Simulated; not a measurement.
**Al₂NH (triplet): correlated methods under varied settings**

What do other methods and options give for Al₂NH (triplet) at this geometry, and how long do they take?

Method: the settings change from run to run; program: unnamed code, Gaussian basis.

20 further runs of the same task are left out: 2 for a mislabelled method, 8 that didn't finish, 10 set aside as unsound or not needed.

### 1 What is computed

The geometry is a PBE0/def2-TZVP stationary point (not a proven minimum).

4 atoms, charge 0, spin multiplicity 3.

Atoms are counted from 1 here; the program's logs count them from 0.

Bond lengths: Al1–Al2 2.591 Å, Al1–H4 1.603 Å, Al2–N3 1.750 Å. Angles: Al2–Al1–H4 120.6°, Al1–Al2–N3 159.8°.

### 2 BCCD(T) on UHF/cc-pVDZ

in.yaml

```yaml
crystal:
  periodic: [false, false, false]
  atoms:
    - {symbol: Al, position_ang: [0.000000, -0.162621, 1.857018]}
    - {symbol: Al, position_ang: [0.000000, 0.205260, -0.708096]}
    - {symbol: N, position_ang: [0.000000, -0.160437, -2.419003]}
    - {symbol: H, position_ang: [0.000000, 1.088104, 2.859862]}
basis:
  gaussian: {orbitals: cc-pVDZ, point_charges: [{charge: 0.50, position_ang: [4.711, 0.167, -0.783]}]}
magnetization: {spin_polarized: true, initial_magnetization: 2}
correlation: {method: bccd_t, electrons: outside_noble_gas}
```

Run with:

```sh
$ dft run in.yaml --threads 1 --pin off --events-out ev --progress --plain --max-ram 2393MiB
```

Output:

```text
Functional definition: HF
  name "HF"
  cite "Fock, Z. Phys. 61, 126 (1930) doi:10.1007/BF01340294"
  parent pbe
  exchange = exact_x
  correlation = 0
542 factors; integrals over basis functions are off by at most 1.1e-3 eV
mean field evaluation 1: about -14647.3275 eV, gradient 3.7e1 eV
mean field evaluation 2: about -14647.3308 eV, gradient 3.7e1 eV
mean field evaluation 4: about -14657.1665 eV, gradient 9.1e0 eV
mean field evaluation 8: about -14659.2965 eV, gradient 1.6e0 eV
mean field evaluation 16: about -14660.0768 eV, gradient 1.4e-1 eV
mean field evaluation 32: about -14659.6628 eV, gradient 8.8e-1 eV
mean field evaluation 64: about -14659.9301 eV, gradient 1.2e0 eV
mean field evaluation 96: about -14660.0613 eV, gradient 8.2e-1 eV
mean field evaluation 128: about -14659.5096 eV, gradient 1.5e-1 eV
mean field evaluation 160: about -14658.9514 eV, gradient 3.5e0 eV
mean field evaluation 192: about -14658.6666 eV, gradient 1.9e0 eV
mean field evaluation 224: about -14659.2425 eV, gradient 8.7e-2 eV
mean field evaluation 256: about -14659.9253 eV, gradient 3.2e-1 eV
mean field evaluation 288: about -14659.9512 eV, gradient 1.4e-2 eV
mean field evaluation 320: about -14659.5123 eV, gradient 2.1e-4 eV
mean field evaluation 352: about -14659.7298 eV, gradient 3.9e-1 eV
mean field evaluation 384: about -14659.5807 eV, gradient 1.3e0 eV
mean field evaluation 416: about -14659.3271 eV, gradient 5.2e-1 eV
mean field evaluation 448: about -14659.4673 eV, gradient 1.8e0 eV
mean field evaluation 480: about -14659.1818 eV, gradient 7.3e-1 eV
mean field evaluation 512: about -14659.5365 eV, gradient 1.5e0 eV
mean field evaluation 544: about -14659.6920 eV, gradient 4.8e-1 eV
mean field evaluation 576: about -14657.7934 eV, gradient 3.1e0 eV
mean field evaluation 608: about -14659.9456 eV, gradient 3.2e-2 eV
mean field -14660.07704555 eV, -538.7478944667 hartree, gradient 2.0e-6 eV, S^2 2.754390; 18 other end points of the search recorded, 0 dependent functions left out
determinant -14660.07704555 eV, -538.7478944667 hartree, with singles and doubles -14666.69284294 eV, -538.9910205367 hartree
determinant -14659.95133560 eV, -538.7432747113 hartree, with singles and doubles -14666.61837843 eV, -538.9882840162 hartree
determinant -14659.94564382 eV, -538.7430655425 hartree, with singles and doubles -14666.66282947 eV, -538.9899175619 hartree
determinant -14659.51229897 eV, -538.7271404130 hartree, with singles and doubles -14666.51723034 eV, -538.9845668926 hartree
determinant -14659.37847352 eV, -538.7222224182 hartree, with singles and doubles -14665.64149997 eV, -538.9523843951 hartree
determinant -14659.25351196 eV, -538.7176301658 hartree, with singles and doubles -14666.76025934 eV, -538.9934980435 hartree
determinant -14660.07704555 eV, -538.7478944667 hartree, with singles and doubles -14666.81601630 eV, -538.9955470740 hartree
determinant -14659.95133560 eV, -538.7432747113 hartree, with singles and doubles -14666.77610221 eV, -538.9940802584 hartree
determinant -14659.94564382 eV, -538.7430655425 hartree, with singles and doubles -14666.80145033 eV, -538.9950117847 hartree
determinant -14659.51229897 eV, -538.7271404130 hartree, with singles and doubles -14666.71284358 eV, -538.9917555464 hartree
determinant -14659.25351196 eV, -538.7176301658 hartree, with singles and doubles -14666.79664016 eV, -538.9948350139 hartree
11 core orbitals not correlated: weight in the atoms' cores, before any rotation towards them, 1.000 or more for the frozen orbitals, at most 0.000 for the correlated occupied ones
reference -14660.07704555 eV, -538.7478944667 hartree; 7, 5 occupied and 37, 39 virtual orbitals, 542 factors
second order -5.16019201 eV of doubles, -0.00000000 eV of singles
cycle   1  -6.68041530 eV  change    5.9e-2 eV  update   1.3e-1
cycle   2  -6.75947703 eV  change   -7.9e-2 eV  update   4.6e-2
cycle   3  -6.72972447 eV  change    3.0e-2 eV  update   2.5e-2
cycle   4  -6.70047733 eV  change    2.9e-2 eV  update   1.7e-2
cycle   5  -6.69512007 eV  change    5.4e-3 eV  update   1.3e-2
cycle   6  -6.69667830 eV  change   -1.6e-3 eV  update   9.7e-3
cycle   7  -6.69439486 eV  change    2.3e-3 eV  update   7.1e-3
cycle   8  -6.68928618 eV  change    5.1e-3 eV  update   5.1e-3
cycle   9  -6.68541471 eV  change    3.9e-3 eV  update   3.9e-3
cycle  10  -6.68610122 eV  change   -6.9e-4 eV  update   3.0e-3
cycle  11  -6.68631592 eV  change   -2.1e-4 eV  update   2.6e-3
cycle  12  -6.68439215 eV  change    1.9e-3 eV  update   2.3e-3
cycle  13  -6.68389008 eV  change    5.0e-4 eV  update   2.1e-3
cycle  14  -6.68452139 eV  change   -6.3e-4 eV  update   2.0e-3
cycle  15  -6.68449171 eV  change    3.0e-5 eV  update   1.9e-3
cycle  16  -6.68459212 eV  change   -1.0e-4 eV  update   1.8e-3
cycle  17  -6.68443788 eV  change    1.5e-4 eV  update   1.6e-3
cycle  18  -6.68661685 eV  change   -2.2e-3 eV  update   1.3e-3
cycle  19  -6.68673856 eV  change   -1.2e-4 eV  update   1.4e-3
cycle  20  -6.68218163 eV  change    4.6e-3 eV  update   1.4e-3
cycle  21  -6.68079265 eV  change    1.4e-3 eV  update   9.0e-4
cycle  22  -6.68428569 eV  change   -3.5e-3 eV  update   6.5e-4
cycle  23  -6.68114768 eV  change    3.1e-3 eV  update   7.5e-4
cycle  24  -6.67984274 eV  change    1.3e-3 eV  update   4.6e-4
cycle  25  -6.68098530 eV  change   -1.1e-3 eV  update   3.8e-4
cycle  26  -6.68221091 eV  change   -1.2e-3 eV  update   3.1e-4
cycle  27  -6.68128347 eV  change    9.3e-4 eV  update   3.2e-4
cycle  28  -6.68066487 eV  change    6.2e-4 eV  update   1.9e-4
cycle  29  -6.68173650 eV  change   -1.1e-3 eV  update   1.7e-4
cycle  30  -6.68156788 eV  change    1.7e-4 eV  update   1.1e-4
cycle  31  -6.68158355 eV  change   -1.6e-5 eV  update   7.9e-5
cycle  32  -6.68166640 eV  change   -8.3e-5 eV  update   6.6e-5
cycle  33  -6.68174777 eV  change   -8.1e-5 eV  update   4.8e-5
cycle  34  -6.68174683 eV  change    9.4e-7 eV  update   3.5e-5
cycle  35  -6.68178505 eV  change   -3.8e-5 eV  update   2.6e-5
cycle  36  -6.68178403 eV  change    1.0e-6 eV  update   1.9e-5
cycle  37  -6.68179144 eV  change   -7.4e-6 eV  update   1.5e-5
cycle  38  -6.68179800 eV  change   -6.6e-6 eV  update   1.2e-5
cycle  39  -6.68179865 eV  change   -6.5e-7 eV  update   9.6e-6
cycle  40  -6.68179789 eV  change    7.6e-7 eV  update   8.8e-6
cycle  41  -6.68179504 eV  change    2.8e-6 eV  update   7.9e-6
cycle  42  -6.68179080 eV  change    4.2e-6 eV  update   6.7e-6
cycle  43  -6.68178805 eV  change    2.8e-6 eV  update   5.9e-6
cycle  44  -6.68178504 eV  change    3.0e-6 eV  update   4.7e-6
cycle  45  -6.68178091 eV  change    4.1e-6 eV  update   3.1e-6
perturbative correction -0.45143033 eV, -0.0165897585 hartree
WARN: the results are in doubt because among natural orbitals full CI differs from the method by -0.081 eV
Total energy: -14667.21025678 eV, -539.0100351445 hartree
In doubt: among natural orbitals full CI differs from the method by -0.081 eV
```

Wall time 32 s (1 thread of Arm Neoverse V1, shared host).

From the report: ⟨S²⟩ of the determinant 2.754 (pure triplet: 2.00); correlation -7.1332 eV; largest double amplitude 0.06. The determinant is far from a pure spin state, so its energy mixes those of several spin states (harmless only where they are near-degenerate, as at dissociation). Mind the lines of doubt at the end of the log.

### 3 MRCISD+Q(relaxed)(2,4)/STO-3G

in.yaml

```yaml
crystal:
  periodic: [false, false, false]
  atoms:
    - {symbol: Al, position_ang: [0.000000, -0.162621, 1.857018]}
    - {symbol: Al, position_ang: [0.000000, 0.205260, -0.708096]}
    - {symbol: N, position_ang: [0.000000, -0.160437, -2.419003]}
    - {symbol: H, position_ang: [0.000000, 1.088104, 2.859862]}
basis:
  gaussian: {orbitals: STO-3G}
magnetization: {spin_polarized: false, initial_magnetization: 2}
correlation: {method: fic_mrcisd_q_relaxed, electrons: outside_noble_gas, active_space: {window: {electrons: 2, orbitals: 4}}}
```

Same command.

Output:

```text
Functional definition: HF
  name "HF"
  cite "Fock, Z. Phys. 61, 126 (1930) doi:10.1007/BF01340294"
  parent pbe
  exchange = exact_x
  correlation = 0
262 factors; integrals over basis functions are off by at most 1.5e-4 eV
mean field evaluation 1: about -14458.4871 eV, gradient 4.6e1 eV
mean field evaluation 2: about -14458.5041 eV, gradient 4.6e1 eV
mean field evaluation 4: about -14475.8961 eV, gradient 1.3e1 eV
mean field evaluation 8: about -14479.5380 eV, gradient 1.3e0 eV
mean field evaluation 16: about -14479.6269 eV, gradient 4.8e-5 eV
mean field evaluation 32: about -14479.6262 eV, gradient 2.6e-1 eV
mean field evaluation 64: about -14476.5273 eV, gradient 8.5e-1 eV
mean field evaluation 96: about -14476.6212 eV, gradient 1.4e-6 eV
mean field evaluation 128: about -14476.2994 eV, gradient 3.2e0 eV
mean field evaluation 160: about -14477.4311 eV, gradient 8.8e0 eV
mean field evaluation 192: about -14478.5644 eV, gradient 5.4e0 eV
mean field evaluation 224: about -14476.5374 eV, gradient 1.9e-6 eV
mean field -14480.62902806 eV, -532.1533014584 hartree, gradient 1.7e-6 eV, S^2 2.000000; 19 other end points of the search recorded, 0 dependent functions left out
reference -14480.62902806 eV, -532.1533014584 hartree; 18, 16 occupied and 6, 8 virtual orbitals, 262 factors
state -14480.64007990 eV, -532.1537076061 hartree
contracted CI cycle   1: correlation -0.00000000 eV, -0.0000000000 hartree, residual 8.40e0 eV
contracted CI cycle   2: correlation -2.20713839 eV, -0.0811108397 hartree, residual 2.66e0 eV
contracted CI cycle   3: correlation -2.47161768 eV, -0.0908302745 hartree, residual 1.28e0 eV
contracted CI cycle   4: correlation -2.54481828 eV, -0.0935203467 hartree, residual 8.01e-1 eV
contracted CI cycle   5: correlation -2.57521156 eV, -0.0946372794 hartree, residual 5.60e-1 eV
contracted CI cycle   6: correlation -2.58813926 eV, -0.0951123635 hartree, residual 3.23e-1 eV
contracted CI cycle   7: correlation -2.59310053 eV, -0.0952946869 hartree, residual 1.89e-1 eV
contracted CI cycle   8: correlation -2.59468553 eV, -0.0953529345 hartree, residual 1.22e-1 eV
contracted CI cycle   9: correlation -2.59525185 eV, -0.0953737465 hartree, residual 6.66e-2 eV
contracted CI cycle  10: correlation -2.59540990 eV, -0.0953795545 hartree, residual 3.15e-2 eV
contracted CI cycle  11: correlation -2.59544626 eV, -0.0953808909 hartree, residual 1.55e-2 eV
contracted CI cycle  12: correlation -2.59545409 eV, -0.0953811785 hartree, residual 7.47e-3 eV
contracted CI cycle  13: correlation -2.59545600 eV, -0.0953812488 hartree, residual 3.92e-3 eV
contracted CI cycle  14: correlation -2.59545659 eV, -0.0953812706 hartree, residual 2.19e-3 eV
contracted CI cycle  15: correlation -2.59545675 eV, -0.0953812762 hartree, residual 1.08e-3 eV
contracted CI cycle  16: correlation -2.59545679 eV, -0.0953812776 hartree, residual 5.36e-4 eV
state -14480.64007990 eV, -532.1537076061 hartree; corrected -14483.73279556 eV, -532.2673628102 hartree
state -14479.64965828 eV, -532.1173102829 hartree
contracted CI cycle   1: correlation -0.00000000 eV, -0.0000000000 hartree, residual 1.06e1 eV
contracted CI cycle   2: correlation -2.87761325 eV, -0.1057503364 hartree, residual 4.20e0 eV
contracted CI cycle   3: correlation -3.49154255 eV, -0.1283118219 hartree, residual 1.71e0 eV
contracted CI cycle   4: correlation -3.60770683 eV, -0.1325807806 hartree, residual 8.35e-1 eV
contracted CI cycle   5: correlation -3.63265463 eV, -0.1334975954 hartree, residual 3.74e-1 eV
contracted CI cycle   6: correlation -3.63777900 eV, -0.1336859125 hartree, residual 1.61e-1 eV
contracted CI cycle   7: correlation -3.63873824 eV, -0.1337211639 hartree, residual 8.00e-2 eV
contracted CI cycle   8: correlation -3.63901448 eV, -0.1337313156 hartree, residual 4.00e-2 eV
contracted CI cycle   9: correlation -3.63908453 eV, -0.1337338897 hartree, residual 1.98e-2 eV
contracted CI cycle  10: correlation -3.63909924 eV, -0.1337344305 hartree, residual 9.09e-3 eV
contracted CI cycle  11: correlation -3.63910230 eV, -0.1337345428 hartree, residual 4.82e-3 eV
contracted CI cycle  12: correlation -3.63910316 eV, -0.1337345744 hartree, residual 2.39e-3 eV
contracted CI cycle  13: correlation -3.63910336 eV, -0.1337345817 hartree, residual 1.17e-3 eV
contracted CI cycle  14: correlation -3.63910340 eV, -0.1337345834 hartree, residual 5.65e-4 eV
contracted CI cycle  15: correlation -3.63910341 eV, -0.1337345838 hartree, residual 2.66e-4 eV
state -14479.64965828 eV, -532.1173102829 hartree; corrected -14483.94770512 eV, -532.2752605909 hartree
state -14479.64965828 eV, -532.1173102829 hartree; corrected -14483.94770512 eV, -532.2752605909 hartree
the orbitals are reached from a further start. From the first start the search ends at -14480.64007990 eV, -532.1537076061 hartree
WARN: the results are in doubt because another end's mean lies 0.990 eV lower, and its corrected mean 0.215 eV higher
Total energy: -14483.94770512 eV, -532.2752605909 hartree
In doubt: another end's mean lies 0.990 eV lower, and its corrected mean 0.215 eV higher
```

It took 3.2 s on 1 thread of Arm Neoverse V1, shared host.

From the report: 16 determinants; active occupations 1.00, 1.00, 0.00, 0.00. Mind the lines of doubt at the end of the log.

[end of part 1 of 2]
